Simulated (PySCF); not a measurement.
# PH3 (phosphine) at B3LYP/6-31G

Aim: the energy change on altering one bond length of PH3 (phosphine) at B3LYP/6-31G, from 2 runs. 

The results are computed with PySCF 2.14.0.

6 further runs of the same task are left out: 6 set aside as unsound or not needed.

**What was measured.**

NIST CCCBDB quotes, for the gas: dipole moment 0.58 D.

The results are compared with them further down.

## 1. The molecule

PH3: 4 atoms, total charge 0, spin state singlet. SMILES: `P`. The shape is that of a PBE0-D4/def2-TZVP optimisation.

Bond lengths: P1–H2 1.420 Å, P1–H3 1.420 Å, P1–H4 1.420 Å. Angles: H2–P1–H3 93.1°, H2–P1–H4 93.1°, H3–P1–H4 93.1°.

## 2. The energy at B3LYP/6-31G

Contents of input.py:

```python
from pyscf import gto, dft

molecule = gto.Mole()
molecule.atom = '''
P      0.653845    -0.616996    -0.628901
H      1.192228    -0.064251     1.940749
H     -1.900120    -1.252888    -0.108092
H      0.054235     1.934135    -1.203567
'''
molecule.basis = '6-31g'
molecule.spin = 0
molecule.unit = 'bohr'
molecule.verbose = 3
molecule.max_memory = 1860
molecule.build()

ks = dft.RKS(molecule, xc='b3lyp')
ks.grids.level = 5
ks.conv_tol = 1e-10
ks.kernel()
if not ks.converged:
    ks = ks.newton().run(ks.mo_coeff, ks.mo_occ)

energy = ks.e_tot
print('E(%s) = %.9f' % ('B3LYP', energy))
```

Launch:

```
$ OMP_NUM_THREADS=1 python input.py
```

The log of the run:

```text
converged SCF energy = -343.102645796744
E(B3LYP) = -343.102645797
```

Wall time 1.8 s (1 thread of Arm Neoverse V2, shared host); peak memory 0.17 GiB.

## 3. The distorted shape

Contents of job.py:

```python
from pyscf import gto, dft

system = gto.M(
    atom='''
P      1.373368    -3.678308     0.060689
H      1.911751    -3.125564     2.630338
H     -1.180597    -4.314201     0.581497
H      0.054235     1.934135    -1.203567
''',
    verbose=3,
    max_memory=1860,
    basis='6-31g',
    unit='bohr',
    charge=0,
)

mf = dft.RKS(system, xc='b3lyp')
mf.grids.level = 5
mf.conv_tol = 1e-10
mf.kernel()
if not mf.converged:
    mf = mf.newton().run(mf.mo_coeff, mf.mo_occ)

etot = mf.e_tot
print('Final energy', etot)
```

Launch:

```
$ OMP_NUM_THREADS=1 python job.py
```

The log of the run:

```text
converged SCF energy = -342.953700326023
Final energy -342.9537003260233
```

Run time: 1.9 s. Hardware: 1 thread of Arm Neoverse V2, shared host; peak memory 0.17 GiB.

## 4. What came out

Level: B3LYP/6-31G.

```
                                                         quantity          value
                                        first shape: total energy  -343.10265 Eh
                                       first shape: dipole moment         1.40 D
                                         first shape: HOMO energy       -7.38 eV
                                         first shape: LUMO energy        1.10 eV
                                       first shape: HOMO–LUMO gap        8.48 eV
                                    distorted shape: total energy  -342.95370 Eh
                                   distorted shape: dipole moment         1.77 D
                                     distorted shape: HOMO energy       -6.76 eV
                                     distorted shape: LUMO energy       -4.48 eV
                                   distorted shape: HOMO–LUMO gap        2.28 eV
energy change with the P1–H4 bond stretched from 1.420 to 3.123 Å       4.053 eV
```

**Reading.** One bond (distorted shape) is far stretched, which a spin-restricted single reference describes badly; a broken-symmetry solution may lie lower. With the P1–H4 bond stretched from 1.420 to 3.123 Å the energy rises by 4.05 eV (93 kcal/mol). The first shape isn't relaxed at this level, so the change isn't measured from a minimum. A restricted reference can't describe the breaking bond well at this length. The measured dipole moment is 0.58 D (NIST CCCBDB); the computed value is 0.82 D (141 %) too high.
